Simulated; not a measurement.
# Al2H2+ (doublet): correlated methods under varied settings

What do other methods and options give for Al2H2+ (doublet) at this geometry, and how long do they take?

Method: the settings change from run to run; program: unnamed code, Gaussian basis.

14 further runs of the same task are left out: 3 for a known fault of the program, 3 that didn't finish, 8 set aside as unsound or not needed.

## (1) The geometry

The geometry is a PBE0/def2-TZVP stationary point (not a proven minimum) of the parent state, kept for this charge and spin.

4 atoms, charge 1, spin multiplicity 2.

Atoms are counted from 1 here; the program's logs count them from 0.

Bond lengths: Al1–Al2 2.545 Å, Al1–H3 1.589 Å, Al1–H4 1.589 Å. Angles: Al2–Al1–H3 116.8°, Al2–Al1–H4 116.8°, H3–Al1–H4 126.5°.

Geometry (Å):

```tsv
atom	x (Å)	y (Å)	z (Å)
Al1	0.0000	0.0000	-1.2010
Al2	0.0000	0.0000	1.3441
H3	0.0000	1.4184	-1.9165
H4	0.0000	-1.4184	-1.9165
```

## (2) NEVPT2(3,8)/cc-pVDZ

in.yaml reads:

```yaml
crystal:
  periodic: [false, false, false]
  atoms:
    - {symbol: Al, position_ang: [0.000000, 0.000000, -1.200958]}
    - {symbol: Al, position_ang: [0.000000, 0.000000, 1.344142]}
    - {symbol: H, position_ang: [0.000000, 1.418400, -1.916458]}
    - {symbol: H, position_ang: [0.000000, -1.418400, -1.916458]}
basis:
  gaussian: {orbitals: cc-pVDZ}
total_charge: 1
magnetization: {spin_polarized: false, initial_magnetization: 1}
correlation: {method: sc_nevpt2, electrons: valence, active_space: {window: {electrons: 3, orbitals: 8}}}
```

Command:

```bash
$ dft run in.yaml --threads 1 --pin off --events-out ev --progress --plain --max-ram 2393MiB
```

Standard output:

```text
Functional definition: HF
  name "HF"
  cite "Fock, Z. Phys. 61, 126 (1930) doi:10.1007/BF01340294"
  parent pbe
  exchange = exact_x
  correlation = 0
448 factors; integrals over basis functions are off by at most 9.2e-4 eV
mean field evaluation 1: about -13188.5790 eV, gradient 8.5e0 eV
mean field evaluation 2: about -13188.5799 eV, gradient 8.5e0 eV
mean field evaluation 4: about -13189.5193 eV, gradient 9.4e-1 eV
mean field evaluation 8: about -13189.5644 eV, gradient 1.7e-2 eV
mean field evaluation 16: about -13189.5636 eV, gradient 2.1e-1 eV
mean field -13189.56445527 eV, -484.7075535232 hartree, gradient 2.3e-6 eV, S^2 0.750000; 2 other end points of the search recorded, 0 dependent functions left out
reference -13189.56445527 eV, -484.7075535232 hartree; 14, 13 occupied and 32, 33 virtual orbitals, 448 factors
state -13190.70707356 eV, -484.7495439710 hartree
state -13190.70707356 eV, -484.7495439710 hartree; corrected -13192.29314396 eV, -484.8078309830 hartree
Total energy: -13192.29314396 eV, -484.8078309830 hartree
```

Run time: 1.4 s. Hardware: 1 thread of Arm Neoverse V2, shared host.

From the report: 64 determinants; active occupations 1.91, 0.98, 0.04, 0.03, 0.02, 0.01, 0.01, 0.00.

## (3) BCCD/6-31G

in.yaml: that of step 2 with these lines changed.

```diff
@@ -8,5 +8,8 @@
 basis:
-  gaussian: {orbitals: cc-pVDZ}
+  gaussian: {orbitals: 6-31G}
 total_charge: 1
 magnetization: {spin_polarized: false, initial_magnetization: 1}
-correlation: {method: sc_nevpt2, electrons: valence, active_space: {window: {electrons: 3, orbitals: 8}}}
+hamiltonian: {xc: {name: PBE}}
+correlation: {method: bccd, electrons: valence}
+scf: {omitted_lower_state_checks: [cluster_reference]}
+output: {forces: true}
```

Launched as before.

Standard output:

```text
Functional definition: PBE
  name "PBE"
  cite "Perdew, Burke & Ernzerhof, Phys. Rev. Lett. 77, 3865 (1996) doi:10.1103/PhysRevLett.77.3865"
  parent pbe
  parameter kappa = 0.804
  parameter beta = 0.06672455060314922
  exchange = pbe_x(kappa = kappa, mu = beta*pi^2/3)
  correlation = pbe_c(beta = beta)
these checks for a lower state are left out or cut short: cluster_reference
340 factors; integrals over basis functions are off by at most 1.5e-4 eV
mean field evaluation 1: about -13206.3810 eV, gradient 1.5e1 eV
mean field evaluation 2: about -13206.3666 eV, gradient 1.5e1 eV
mean field evaluation 4: about -13208.2992 eV, gradient 2.3e0 eV
mean field evaluation 8: about -13208.3577 eV, gradient 1.7e-2 eV
mean field evaluation 16: about -13207.0681 eV, gradient 3.2e0 eV
mean field evaluation 32: about -13208.2261 eV, gradient 1.5e0 eV
mean field -13208.35766771 eV, -485.3981913419 hartree, gradient 3.1e-6 eV, S^2 0.750000; 5 other end points of the search recorded, 0 dependent functions left out
10 core orbitals not correlated: weight in the atoms' cores, before any rotation towards them, 1.000 or more for the frozen orbitals, at most 0.000 for the correlated occupied ones
reference -13187.66621049 eV, -484.6377943144 hartree; 4, 3 occupied and 16, 17 virtual orbitals, 340 factors
second order -1.51088243 eV of doubles, -0.22626675 eV of singles
cycle   1  -2.15025248 eV  change   -4.2e-1 eV  update   6.5e-2
cycle   2  -2.34808395 eV  change   -2.0e-1 eV  update   2.7e-2
cycle   3  -2.36814295 eV  change   -2.0e-2 eV  update   8.7e-3
cycle   4  -2.37473954 eV  change   -6.6e-3 eV  update   4.7e-3
cycle   5  -2.37722736 eV  change   -2.5e-3 eV  update   1.9e-3
cycle   6  -2.37715769 eV  change    7.0e-5 eV  update   5.3e-4
cycle   7  -2.37726687 eV  change   -1.1e-4 eV  update   1.8e-4
cycle   8  -2.37732151 eV  change   -5.5e-5 eV  update   6.4e-5
cycle   9  -2.37731388 eV  change    7.6e-6 eV  update   2.6e-5
cycle  10  -2.37731636 eV  change   -2.5e-6 eV  update   1.0e-5
cycle  11  -2.37731491 eV  change    1.5e-6 eV  update   3.4e-6
cycle  12  -2.37731506 eV  change   -1.5e-7 eV  update   8.7e-7
cycle  13  -2.37731482 eV  change    2.4e-7 eV  update   3.0e-7
the calculation of the forces begins
Total energy: -13190.04352531 eV, -484.7251590226 hartree
Atom 0 at     0.000000     0.000000    -1.200958 Å, force    -0.000000     0.000000    -1.867979 eV/Å
Atom 1 at     0.000000     0.000000     1.344142 Å, force    -0.000000    -0.000000     1.744879 eV/Å
Atom 2 at     0.000000     1.418400    -1.916458 Å, force    -0.000000     0.367705     0.061550 eV/Å
Atom 3 at     0.000000    -1.418400    -1.916458 Å, force    -0.000000    -0.367705     0.061550 eV/Å
Dipole moment:     0.000000    -0.000000     0.661779 e Å
Checks for a lower state left out: cluster_reference
```

It took 2.9 s on 1 thread of Arm Neoverse V2, shared host.

From the report: correlation -2.3773 eV; largest double amplitude 0.08.

## (4) BCCD/6-31G

in.yaml: that of step 3 with these lines changed.

```diff
@@ -11,5 +11,5 @@
 magnetization: {spin_polarized: false, initial_magnetization: 1}
-hamiltonian: {xc: {name: PBE}}
-correlation: {method: bccd, electrons: valence}
-scf: {omitted_lower_state_checks: [cluster_reference]}
-output: {forces: true}
+hamiltonian: {xc: {name: B3LYP}}
+correlation: {method: bccd, electrons: outside_noble_gas, diis_vectors: 12}
+accuracy: high
+scf: {lower_state_search: off}
```

Same command.

Standard output:

```text
Functional definition: B3LYP
  name "B3LYP"
  cite "Stephens, Devlin, Chabalowski & Frisch, J. Phys. Chem. 98, 11623 (1994) doi:10.1021/j100096a001"
  cite "Becke, Phys. Rev. A 38, 3098 (1988) doi:10.1103/PhysRevA.38.3098"
  cite "Lee, Yang & Parr, Phys. Rev. B 37, 785 (1988) doi:10.1103/PhysRevB.37.785"
  cite "Vosko, Wilk & Nusair, Can. J. Phys. 58, 1200 (1980) doi:10.1139/p80-159"
  parameter a0 = 0.2
  parameter ax = 0.72
  parameter ac = 0.81
  exchange = (1 - a0 - ax)*slater_x + ax*b88_x + a0*exact_x
  correlation = (1 - ac)*vwn_rpa_c + ac*lyp_c
these checks for a lower state are left out or cut short: stability, starts, cluster_reference, orbital_swaps, neighbouring_geometries, increment
658 factors; integrals over basis functions are off by at most 2.5e-9 eV
mean field evaluation 1: about -13215.7002 eV, gradient 1.3e1 eV
mean field evaluation 2: about -13215.7416 eV, gradient 1.3e1 eV
mean field evaluation 4: about -13217.1480 eV, gradient 1.2e0 eV
mean field evaluation 8: about -13217.1676 eV, gradient 1.8e-1 eV
mean field evaluation 16: about -13217.1681 eV, gradient 4.9e-5 eV
mean field -13217.16810093 eV, -485.7219687909 hartree, gradient 1.8e-8 eV, S^2 0.750000; 0 other end points of the search recorded, 0 dependent functions left out
10 core orbitals not correlated: weight in the atoms' cores, before any rotation towards them, 1.000 or more for the frozen orbitals, at most 0.000 for the correlated occupied ones
reference -13187.78090915 eV, -484.6420094121 hartree; 4, 3 occupied and 16, 17 virtual orbitals, 658 factors
second order -1.48636191 eV of doubles, -0.17115905 eV of singles
cycle   1  -2.07283465 eV  change   -4.2e-1 eV  update   6.6e-2
cycle   2  -2.27810605 eV  change   -2.1e-1 eV  update   2.7e-2
cycle   3  -2.29504337 eV  change   -1.7e-2 eV  update   8.4e-3
cycle   4  -2.30113510 eV  change   -6.1e-3 eV  update   4.3e-3
cycle   5  -2.30376184 eV  change   -2.6e-3 eV  update   1.9e-3
cycle   6  -2.30358768 eV  change    1.7e-4 eV  update   5.1e-4
cycle   7  -2.30372434 eV  change   -1.4e-4 eV  update   1.7e-4
cycle   8  -2.30378093 eV  change   -5.7e-5 eV  update   6.3e-5
cycle   9  -2.30376536 eV  change    1.6e-5 eV  update   2.5e-5
cycle  10  -2.30376563 eV  change   -2.6e-7 eV  update   9.8e-6
cycle  11  -2.30376871 eV  change   -3.1e-6 eV  update   2.8e-6
cycle  12  -2.30376748 eV  change    1.2e-6 eV  update   7.5e-7
cycle  13  -2.30376729 eV  change    1.9e-7 eV  update   2.6e-7
cycle  14  -2.30376744 eV  change   -1.5e-7 eV  update   8.6e-8
cycle  15  -2.30376747 eV  change   -3.1e-8 eV  update   3.8e-8
cycle  16  -2.30376748 eV  change   -5.3e-9 eV  update   2.4e-8
cycle  17  -2.30376736 eV  change    1.2e-7 eV  update   7.2e-8
cycle  18  -2.30376728 eV  change    7.4e-8 eV  update   2.9e-8
cycle  19  -2.30376728 eV  change    6.3e-9 eV  update   7.1e-9
cycle  20  -2.30376728 eV  change   -1.4e-9 eV  update   2.6e-9
cycle  21  -2.30376728 eV  change  -9.7e-10 eV  update   1.2e-9
cycle  22  -2.30376728 eV  change  -2.9e-10 eV  update  3.4e-10
Total energy: -13190.08467643 eV, -484.7266712981 hartree
Checks for a lower state left out: stability, starts, cluster_reference, orbital_swaps, neighbouring_geometries, increment
```

Run time: 2.6 s. Hardware: 1 thread of Arm Neoverse V2, shared host.

From the report: correlation -2.3038 eV; largest double amplitude 0.08.

## (5) CASCI(5,4)/6-31G

in.yaml: that of step 4 with these lines changed.

```diff
@@ -11,5 +11,2 @@
 magnetization: {spin_polarized: false, initial_magnetization: 1}
-hamiltonian: {xc: {name: B3LYP}}
-correlation: {method: bccd, electrons: outside_noble_gas, diis_vectors: 12}
-accuracy: high
-scf: {lower_state_search: off}
+correlation: {active_space: {window: {electrons: 5, orbitals: 4}, fixed_orbitals: true}}
```

Same command.

Standard output:

```text
Functional definition: HF
  name "HF"
  cite "Fock, Z. Phys. 61, 126 (1930) doi:10.1007/BF01340294"
  parent pbe
  exchange = exact_x
  correlation = 0
340 factors; integrals over basis functions are off by at most 1.5e-4 eV
mean field evaluation 1: about -13187.1643 eV, gradient 7.6e0 eV
mean field evaluation 2: about -13187.1666 eV, gradient 7.6e0 eV
mean field evaluation 4: about -13188.0028 eV, gradient 9.8e-1 eV
mean field evaluation 8: about -13188.0524 eV, gradient 2.0e-3 eV
mean field evaluation 16: about -13187.9328 eV, gradient 1.1e0 eV
mean field -13188.05238422 eV, -484.6519859371 hartree, gradient 5.0e-6 eV, S^2 0.750000; 2 other end points of the search recorded, 0 dependent functions left out
reference -13188.05238422 eV, -484.6519859371 hartree; 14, 13 occupied and 16, 17 virtual orbitals, 340 factors
state -13188.09088622 eV, -484.6534008596 hartree
Total energy: -13188.09088622 eV, -484.6534008596 hartree
```

Run time: 0.15 s. Hardware: 1 thread of Arm Neoverse V2, shared host.

From the report: 6 determinants; active occupations 2.00, 1.99, 1.00, 0.01.

## (6) NEVPT2(3,4)/6-31G*

in.yaml: that of step 5 with these lines changed.

```diff
@@ -8,5 +8,6 @@
 basis:
-  gaussian: {orbitals: 6-31G}
+  gaussian: {orbitals: "6-31G*", point_charges: [{charge: -1.00, position_ang: [2.943, -0.765, 0.691]}]}
 total_charge: 1
 magnetization: {spin_polarized: false, initial_magnetization: 1}
-correlation: {active_space: {window: {electrons: 5, orbitals: 4}, fixed_orbitals: true}}
+correlation: {method: sc_nevpt2, electrons: outside_noble_gas, active_space: {window: {electrons: 3, orbitals: 4}}}
+output: {forces: true}
```

The command is unchanged.

Standard output:

```text
Functional definition: HF
  name "HF"
  cite "Fock, Z. Phys. 61, 126 (1930) doi:10.1007/BF01340294"
  parent pbe
  exchange = exact_x
  correlation = 0
394 factors; integrals over basis functions are off by at most 1.2e-3 eV
mean field evaluation 1: about -13192.8125 eV, gradient 8.9e0 eV
mean field evaluation 2: about -13192.8256 eV, gradient 9.0e0 eV
mean field evaluation 4: about -13193.8657 eV, gradient 1.0e0 eV
mean field evaluation 8: about -13193.9070 eV, gradient 3.1e-1 eV
mean field -13193.91447701 eV, -484.8674138738 hartree, gradient 4.8e-6 eV, S^2 0.750000; 0 other end points of the search recorded, 0 dependent functions left out
reference -13193.91447701 eV, -484.8674138738 hartree; 14, 13 occupied and 28, 29 virtual orbitals, 394 factors
state -13194.40918102 eV, -484.8855939107 hartree
state -13194.40918102 eV, -484.8855939107 hartree; corrected -13195.96747249 eV, -484.9428600661 hartree
the calculation of the forces begins
Total energy: -13195.96747249 eV, -484.9428600661 hartree
Atom 0 at     0.000000     0.000000    -1.200958 Å, force     0.803814    -0.031336    -1.313029 eV/Å
Atom 1 at     0.000000     0.000000     1.344142 Å, force     1.273415    -0.354980     1.079684 eV/Å
Atom 2 at     0.000000     1.418400    -1.916458 Å, force    -0.089327    -0.054814     0.171842 eV/Å
Atom 3 at     0.000000    -1.418400    -1.916458 Å, force    -0.188994    -0.074510     0.049050 eV/Å
Dipole moment:     0.410168    -0.118749     0.738505 e Å
```

Run time: 0.87 s. Hardware: 1 thread of Arm Neoverse V2, shared host.

From the report: 24 determinants; active occupations 1.97, 1.00, 0.02, 0.01.

## (7) CCSDT(Q) on ROHF/6-31G

in.yaml reads:

```yaml
crystal:
  periodic: [false, false, false]
  atoms:
    - {symbol: Al, position_ang: [0.000000, 0.000000, -1.200958]}
    - {symbol: Al, position_ang: [0.000000, 0.000000, 1.344142]}
    - {symbol: H, position_ang: [0.000000, 1.418400, -1.916458]}
    - {symbol: H, position_ang: [0.000000, -1.418400, -1.916458]}
basis:
  gaussian: {orbitals: 6-31G}
total_charge: 1
magnetization: {spin_polarized: false, initial_magnetization: 1}
correlation: {method: ccsdt_q, electrons: outside_noble_gas}
accuracy: high
```

Launched as before.

Standard output:

```text
Functional definition: HF
  name "HF"
  cite "Fock, Z. Phys. 61, 126 (1930) doi:10.1007/BF01340294"
  parent pbe
  exchange = exact_x
  correlation = 0
658 factors; integrals over basis functions are off by at most 2.5e-9 eV
mean field evaluation 1: about -13187.1634 eV, gradient 7.6e0 eV
mean field evaluation 2: about -13187.1665 eV, gradient 7.6e0 eV
mean field evaluation 4: about -13188.0027 eV, gradient 9.8e-1 eV
mean field evaluation 8: about -13188.0524 eV, gradient 2.0e-3 eV
mean field evaluation 16: about -13187.9991 eV, gradient 9.8e-1 eV
mean field evaluation 32: about -13186.4921 eV, gradient 1.4e-2 eV
mean field evaluation 64: about -13186.0393 eV, gradient 4.0e-4 eV
mean field -13188.05244842 eV, -484.6519882965 hartree, gradient 3.1e-8 eV, S^2 0.750000; 4 other end points of the search recorded, 0 dependent functions left out
mean field evaluation 96: about -13187.1708 eV, gradient 3.3e0 eV
determinant -13188.05244842 eV, -484.6519882965 hartree, with singles and doubles -13190.15714859 eV, -484.7293346010 hartree
determinant -13186.49207696 eV, -484.5946457030 hartree, with singles and doubles -13188.75593400 eV, -484.6778409146 hartree
determinant -13186.03934903 eV, -484.5780082585 hartree, with singles and doubles -13188.16823297 eV, -484.6562433000 hartree
10 core orbitals not correlated: weight in the atoms' cores, before any rotation towards them, 1.000 or more for the frozen orbitals, at most 0.000 for the correlated occupied ones
reference -13188.05244842 eV, -484.6519882965 hartree; 4, 3 occupied and 16, 17 virtual orbitals, 658 factors
second order -1.35043588 eV of doubles, -0.04056399 eV of singles
cycle   1  -1.80725120 eV  change   -4.2e-1 eV  update   7.2e-2
cycle   2  -2.09958622 eV  change   -2.9e-1 eV  update   4.0e-2
cycle   3  -2.14212056 eV  change   -4.3e-2 eV  update   1.7e-2
cycle   4  -2.15066682 eV  change   -8.5e-3 eV  update   6.9e-3
cycle   5  -2.15098037 eV  change   -3.1e-4 eV  update   2.5e-3
cycle   6  -2.15008777 eV  change    8.9e-4 eV  update   8.6e-4
cycle   7  -2.15019368 eV  change   -1.1e-4 eV  update   3.8e-4
cycle   8  -2.15043373 eV  change   -2.4e-4 eV  update   1.7e-4
cycle   9  -2.15042524 eV  change    8.5e-6 eV  update   8.1e-5
cycle  10  -2.15038576 eV  change    3.9e-5 eV  update   3.0e-5
cycle  11  -2.15038432 eV  change    1.4e-6 eV  update   1.5e-5
cycle  12  -2.15038834 eV  change   -4.0e-6 eV  update   7.0e-6
cycle  13  -2.15039285 eV  change   -4.5e-6 eV  update   3.4e-6
cycle  14  -2.15039096 eV  change    1.9e-6 eV  update   1.7e-6
cycle  15  -2.15038948 eV  change    1.5e-6 eV  update   7.0e-7
cycle  16  -2.15038940 eV  change    8.1e-8 eV  update   2.7e-7
cycle  17  -2.15038951 eV  change   -1.1e-7 eV  update   1.4e-7
cycle  18  -2.15038964 eV  change   -1.3e-7 eV  update   6.7e-8
cycle  19  -2.15038969 eV  change   -4.9e-8 eV  update   3.2e-8
cycle  20  -2.15038968 eV  change    1.2e-8 eV  update   2.2e-8
cycle  21  -2.15038968 eV  change  -4.4e-12 eV  update   1.0e-8
cycle  22  -2.15038968 eV  change   -2.0e-9 eV  update   5.1e-9
cycle  23  -2.15038968 eV  change   -2.2e-9 eV  update   2.3e-9
cycle  24  -2.15038968 eV  change   -1.0e-9 eV  update  8.7e-10
cycle  25  -2.15038968 eV  change  -4.2e-10 eV  update  3.3e-10
perturbative correction -0.00137150 eV, -0.0000504016 hartree
Total energy: -13190.20420960 eV, -484.7310640614 hartree
```

It took 2.9 s on 1 thread of Arm Neoverse V2, shared host.

From the report: correlation -2.1518 eV; T1 0.036; largest double amplitude 0.08.

## (8) BCCD/6-31G

in.yaml: that of step 7 with these lines changed.

```diff
@@ -8,6 +8,7 @@
 basis:
-  gaussian: {orbitals: 6-31G}
+  gaussian: {orbitals: 6-31G, point_charges: [{charge: 0.50, position_ang: [3.806, 0.170, 0.636]}]}
 total_charge: 1
-magnetization: {spin_polarized: false, initial_magnetization: 1}
-correlation: {method: ccsdt_q, electrons: outside_noble_gas}
+magnetization: {spin_polarized: true, initial_magnetization: 1}
+hamiltonian: {xc: {name: PBE}}
+correlation: {method: bccd, electrons: all}
 accuracy: high
```

Same command.

Standard output:

```text
Functional definition: PBE
  name "PBE"
  cite "Perdew, Burke & Ernzerhof, Phys. Rev. Lett. 77, 3865 (1996) doi:10.1103/PhysRevLett.77.3865"
  parent pbe
  parameter kappa = 0.804
  parameter beta = 0.06672455060314922
  exchange = pbe_x(kappa = kappa, mu = beta*pi^2/3)
  correlation = pbe_c(beta = beta)
658 factors; integrals over basis functions are off by at most 2.5e-9 eV
mean field evaluation 1: about -13204.5744 eV, gradient 1.2e1 eV
mean field evaluation 2: about -13204.5594 eV, gradient 1.2e1 eV
mean field evaluation 4: about -13206.4242 eV, gradient 2.5e0 eV
mean field evaluation 8: about -13206.5196 eV, gradient 3.8e-2 eV
mean field evaluation 16: about -13206.5196 eV, gradient 2.5e-5 eV
mean field evaluation 32: about -13197.6695 eV, gradient 5.8e0 eV
mean field -13206.51961400 eV, -485.3306441139 hartree, gradient 4.8e-8 eV, S^2 0.752483; 1 other end points of the search recorded, 0 dependent functions left out
reference -13185.82787637 eV, -484.5702367815 hartree; 14, 13 occupied and 16, 17 virtual orbitals, 658 factors
second order -1.71928520 eV of doubles, -0.30602218 eV of singles
cycle   1  -2.39658246 eV  change   -3.8e-1 eV  update   6.5e-2
cycle   2  -2.59828639 eV  change   -2.0e-1 eV  update   2.7e-2
cycle   3  -2.61971857 eV  change   -2.1e-2 eV  update   8.9e-3
cycle   4  -2.62561510 eV  change   -5.9e-3 eV  update   4.7e-3
cycle   5  -2.62839391 eV  change   -2.8e-3 eV  update   2.0e-3
cycle   6  -2.62836625 eV  change    2.8e-5 eV  update   8.5e-4
cycle   7  -2.62856103 eV  change   -1.9e-4 eV  update   5.2e-4
cycle   8  -2.62870603 eV  change   -1.5e-4 eV  update   3.6e-4
cycle   9  -2.62860218 eV  change    1.0e-4 eV  update   2.1e-4
cycle  10  -2.62859214 eV  change    1.0e-5 eV  update   9.1e-5
cycle  11  -2.62856793 eV  change    2.4e-5 eV  update   3.7e-5
cycle  12  -2.62857120 eV  change   -3.3e-6 eV  update   1.4e-5
cycle  13  -2.62856568 eV  change    5.5e-6 eV  update   4.9e-6
cycle  14  -2.62856363 eV  change    2.0e-6 eV  update   1.8e-6
cycle  15  -2.62856277 eV  change    8.6e-7 eV  update   8.3e-7
cycle  16  -2.62856265 eV  change    1.3e-7 eV  update   4.2e-7
cycle  17  -2.62856274 eV  change   -9.3e-8 eV  update   2.3e-7
cycle  18  -2.62856276 eV  change   -2.6e-8 eV  update   1.2e-7
cycle  19  -2.62856275 eV  change    1.0e-8 eV  update   6.6e-8
cycle  20  -2.62856273 eV  change    2.1e-8 eV  update   4.4e-8
cycle  21  -2.62856272 eV  change    1.3e-8 eV  update   3.4e-8
cycle  22  -2.62856271 eV  change    5.9e-9 eV  update   2.6e-8
cycle  23  -2.62856231 eV  change    4.0e-7 eV  update   1.1e-7
cycle  24  -2.62856216 eV  change    1.5e-7 eV  update   4.5e-8
cycle  25  -2.62856212 eV  change    4.3e-8 eV  update   2.0e-8
cycle  26  -2.62856211 eV  change    5.6e-9 eV  update   1.3e-8
cycle  27  -2.62856212 eV  change   -2.6e-9 eV  update   7.9e-9
cycle  28  -2.62856212 eV  change   -2.0e-9 eV  update   4.0e-9
cycle  29  -2.62856212 eV  change  -3.4e-10 eV  update   1.9e-9
Total energy: -13188.45643849 eV, -484.6668346577 hartree
```

Wall time 5.5 s (1 thread of Arm Neoverse V2, shared host).

From the report: ⟨S²⟩ of the determinant 0.752 (pure doublet: 0.75); correlation -2.6286 eV; largest double amplitude 0.07.

[end of part 1 of 2]
